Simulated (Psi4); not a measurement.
# C3H4 (propyne) at HSE06/def2-SVPD

Aim: the vertical ionisation energy of C3H4 (propyne) at HSE06/def2-SVPD, from 2 runs. 

The results are computed with Psi4 1.11.

4 further runs of the same task are left out: 2 that didn't finish, 2 set aside as unsound or not needed.

**Measured values to compare with.**

From NIST CCCBDB, for the gas: dipole moment 0.78 D.

The results are compared with them further down.

### 1 The molecule

C3H4: 7 atoms, total charge 0, spin state singlet. SMILES: `C#CC`. Geometry: relaxed at PBE0-D4/def2-TZVP.

Bond lengths: C1–C2 1.200 Å, C2–C3 1.449 Å, C1–H4 1.064 Å, C3–H5 1.093 Å, C3–H6 1.093 Å, C3–H7 1.093 Å. Angles: C1–C2–C3 180.0°, C2–C1–H4 180.0°, C2–C3–H5 110.9°, C2–C3–H6 110.9°, C2–C3–H7 110.9°, H5–C3–H6 108.0°, H5–C3–H7 108.0°, H6–C3–H7 108.0°.

### 2 Energy and gradient at HSE06/def2-SVPD

The input, c3h4.xyz:

```xyz
7
C3H4
C     -1.347190    -0.669570    -0.791960
C     -0.396330    -0.196990    -0.233110
C      0.752130     0.373790     0.442180
H     -2.190260    -1.088470    -1.287720
H      1.261230     1.096880    -0.199350
H      0.449670     0.887820     1.357540
H      1.470770    -0.403460     0.712420
```

The input, job.py:

```python
import psi4

psi4.set_memory(1600000000)
psi4.set_num_threads(1)
psi4.core.set_output_file('c3h4.out', False)

with open('c3h4.xyz') as f:
    atoms = ''.join(f.readlines()[2:])
molecule = psi4.geometry('0 1\n' + atoms + 'symmetry c1')

options = {'basis': 'def2-SVPD', 'puream': True, 'e_convergence': 1e-09, 'd_convergence': 1e-08, 'scf_type': 'pk', 'dft_radial_points': 99, 'dft_spherical_points': 590}
psi4.set_options(options)

E, wfn = psi4.gradient("HSE06", molecule=molecule, return_wfn=True)
psi4.oeprop(wfn, "LOWDIN_CHARGES", "QUADRUPOLE", "DIPOLE", title="HSE06")
print('gradient / Eh bohr^-1')
print(E.np.round(6))
print(f'energy = {wfn.energy():.10f} Eh')
```

Run with:

```bash
$ python job.py
```

c3h4.out:

```text
[...]
  Running in c1 symmetry.
[...]
  Nuclear repulsion =   58.945343781628985
[...]
  Multiplicity = 1
[...]
  Nalpha       = 11
  Nbeta        = 11
[...]
    Number of basis functions: 92
[...]
   @RKS iter   1:  -116.18713465834378   -3.32194e-01   7.06924e-03 DIIS/ADIIS
[...]
   @RKS iter  10:  -116.43311240494199   -1.45519e-11   2.39108e-09 DIIS
[...]
    Orbital Energies [Eh]
    ---------------------
    Doubly Occupied:
       1A    -10.242274     2A    -10.224637     3A    -10.210090
       4A     -0.783493     5A     -0.702070     6A     -0.524940
       7A     -0.456249     8A     -0.433030     9A     -0.433029
      10A     -0.269887    11A     -0.269887
[...]
  @RKS Final Energy:  -116.43311240494199
   => Energetics <=
    Nuclear Repulsion Energy =             58.9453437816289849
    One-Electron Energy =                -271.8015683330876868
    Two-Electron Energy =                 110.0682752722705402
    DFT Exchange-Correlation Energy =     -13.6451631257538359
    Empirical Dispersion Energy =           0.0000000000000000
    VV10 Nonlocal Energy =                  0.0000000000000000
    Total Energy =                       -116.4331124049419941
[...]
  -Total Gradient:
     Atom            X                  Y                   Z
    ------   -----------------  -----------------  -----------------
       1        0.012576888967     0.006246720007     0.007404993378
       2       -0.015177042664    -0.007541920894    -0.008934586402
       3        0.001890459050     0.000938037881     0.001118630506
       4        0.005428196294     0.002700070172     0.003187132811
       5       -0.002432023711    -0.003219139524     0.002595030603
       6        0.001041894224    -0.002326230743    -0.004066997382
       7       -0.003330331047     0.003201514054    -0.001305342287
[...]
 Multipole Moments:
 ------------------------------------------------------------------------------------
     Multipole            Electronic (a.u.)      Nuclear  (a.u.)        Total (a.u.)
 ------------------------------------------------------------------------------------
 L = 1.  Multiply by 2.5417464519 to convert [e a0] to [Debye]
 Dipole X            :         -1.6978372            1.9502263            0.2523892
 Dipole Y            :         -0.8438722            0.9693508            0.1254786
 Dipole Z            :         -0.9982583            1.1466301            0.1483718
 Magnitude           :                                                    0.3185269
 L = 2.  Multiply by 1.3450342976 to convert [e a0^2] to [Debye ang]
 Quadrupole XX       :        -93.8036388           81.8167943          -11.9868445
 Quadrupole XY       :        -36.6223341           37.8879201            1.2655859
[...]
```

On the terminal:

```text
gradient / Eh bohr^-1
[[ 0.012577  0.006247  0.007405]
 [-0.015177 -0.007542 -0.008935]
 [ 0.00189   0.000938  0.001119]
 [ 0.005428  0.0027    0.003187]
 [-0.002432 -0.003219  0.002595]
 [ 0.001042 -0.002326 -0.004067]
 [-0.00333   0.003202 -0.001305]]
energy = -116.4331124049 Eh
```

Run time: 43 s. Hardware: 1 thread of Intel Xeon at 2.70GHz, shared host; peak memory 0.92 GiB.

### 3 The doublet cation

The input, job.py:

```python
import psi4

psi4.set_memory(1600000000)
psi4.set_num_threads(1)
psi4.set_output_file('output.dat', False)

geom = psi4.geometry("""
1 2
C     -1.347190    -0.669570    -0.791960
C     -0.396330    -0.196990    -0.233110
C      0.752130     0.373790     0.442180
H     -2.190260    -1.088470    -1.287720
H      1.261230     1.096880    -0.199350
H      0.449670     0.887820     1.357540
H      1.470770    -0.403460     0.712420
symmetry c1
""")

options = {'reference': 'uks', 'puream': True, 'e_convergence': 1e-09, 'd_convergence': 1e-08, 'scf_type': 'pk', 'dft_radial_points': 99, 'dft_spherical_points': 590, 'maxiter': 100}
psi4.set_options(options)

e_tot, wfn = psi4.gradient('hse06/def2-SVPD', return_wfn=True)
print('gradient / Eh bohr^-1')
print(e_tot.np.round(6))
print(f'energy = {wfn.energy():.10f} Eh')
```

Run with:

```bash
$ python job.py
```

output.dat:

```text
[...]
  Running in c1 symmetry.
[...]
  Nuclear repulsion =   58.945343781628985
[...]
  Multiplicity = 2
[...]
  Nalpha       = 11
  Nbeta        = 10
[...]
    Number of basis functions: 92
[...]
   @UKS iter   1:  -115.94753523137388   -9.25941e-02   4.95859e-03 DIIS/ADIIS
[...]
   @UKS iter  31:  -116.05498386951164   -1.60583e-12   3.23147e-09 DIIS
[...]
   @S^2 Observed:                7.523889117E-01
[...]
    Orbital Energies [Eh]
    ---------------------
    Alpha Occupied:
       1A    -10.573902     2A    -10.561396     3A    -10.486403
       4A     -1.109318     5A     -0.993001     6A     -0.818303
       7A     -0.729401     8A     -0.698231     9A     -0.679582
      10A     -0.606283    11A     -0.575119
    Alpha Virtual:
      12A     -0.272724    13A     -0.245489    14A     -0.165577
      15A     -0.128854    16A     -0.105757    17A     -0.075745
      18A     -0.071500    19A     -0.050851    20A     -0.047195
      21A     -0.044498    22A     -0.025436    23A     -0.014610
      24A     -0.006961    25A      0.045918    26A      0.046245
[...]
  @UKS Final Energy:  -116.05498386951164
   => Energetics <=
    Nuclear Repulsion Energy =             58.9453437816289849
    One-Electron Energy =                -265.3992706968821267
    Two-Electron Energy =                 103.7930127014068518
    DFT Exchange-Correlation Energy =     -13.3940696556653656
    Empirical Dispersion Energy =           0.0000000000000000
    VV10 Nonlocal Energy =                  0.0000000000000000
    Total Energy =                       -116.0549838695116449
[...]
 Multipole Moments:
 ------------------------------------------------------------------------------------
     Multipole            Electronic (a.u.)      Nuclear  (a.u.)        Total (a.u.)
 ------------------------------------------------------------------------------------
 L = 1.  Multiply by 2.5417464519 to convert [e a0] to [Debye]
 Dipole X            :         -2.1858184            1.9502263           -0.2355921
 Dipole Y            :         -1.0620126            0.9693508           -0.0926617
 Dipole Z            :         -1.2448053            1.1466301           -0.0981752
 Magnitude           :                                                    0.2715294
[...]
  -Total Gradient:
     Atom            X                  Y                   Z
    ------   -----------------  -----------------  -----------------
       1        0.074306648301     0.036756792582     0.043403854161
       2       -0.106543666048    -0.054595174853    -0.065363008560
       3        0.012818963507     0.018462479149     0.027554659129
       4        0.012822210684     0.006394117300     0.007567250646
       5        0.001323295277    -0.009051585554     0.004128423052
       6        0.006314998701    -0.005852593696    -0.011119852587
       7       -0.001045047051     0.007884795988    -0.006172680846
[...]
```

The script printed:

```text
gradient / Eh bohr^-1
[[ 0.074307  0.036757  0.043404]
 [-0.106544 -0.054595 -0.065363]
 [ 0.012819  0.018462  0.027555]
 [ 0.012822  0.006394  0.007567]
 [ 0.001323 -0.009052  0.004128]
 [ 0.006315 -0.005853 -0.01112 ]
 [-0.001045  0.007885 -0.006173]]
energy = -116.0549838695 Eh
```

It took 2.2 min on 1 thread of Intel Xeon at 2.70GHz, shared host; peak memory 0.92 GiB.

### 4 Outcome

Level: HSE06/def2-SVPD.

| quantity | value |
| --- | --- |
| singlet C3H4: total energy | -116.43311 Eh |
| singlet C3H4: dipole moment | 0.81 D |
| singlet C3H4: HOMO energy | -7.34 eV |
| singlet C3H4: LUMO energy | 0.49 eV |
| singlet C3H4: HOMO–LUMO gap | 7.83 eV |
| singlet C3H4: largest force on an atom | 0.985 eV/Å |
| doublet cation: total energy | -116.05498 Eh |
| doublet cation: HOMO energy (highest over α and β) | -15.35 eV |
| doublet cation: LUMO energy (lowest over α and β) | -13.20 eV |
| doublet cation: ⟨S²⟩ | 0.752 |
| doublet cation: largest force on an atom | 7.014 eV/Å |
| vertical ionisation energy (to the doublet cation) | 10.289 eV |

The vertical ionisation energy comes to 10.29 eV (993 kJ/mol). The largest force (singlet C3H4) is 0.99 eV/Å: the shape isn't a stationary point for this species at this level. −ε(HOMO) before ionisation, 7.34 eV, is 2.95 eV below this ionisation energy. At HSE06/def2-SVPD: The measured dipole moment is 0.78 D (NIST CCCBDB); the computed value is 0.03 D (4 %) too high.
